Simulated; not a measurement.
Task: Ca (fcc (Cu type), Fm-3m) is relaxed with PBE+D3(BJ) in a plane-wave PAW code. What lattice parameters of the conventional cell result?

Result: a = 5.435 Å.

Measured, for comparison: a (Å) 5.553 [static lattice; 0 K; as given in Gábor I. Csonka, John P. Perdew, Adrienn Ruzsinszky et al., Physical Review B (2009), arXiv:0903.4037] against 5.435. The calculation is for a static lattice.

Symmetry was held in the PBE+D3(BJ) relaxation. The pairwise dispersion correction was not fitted to metals.

Potentials: the earlier of the program's two PAW sets.
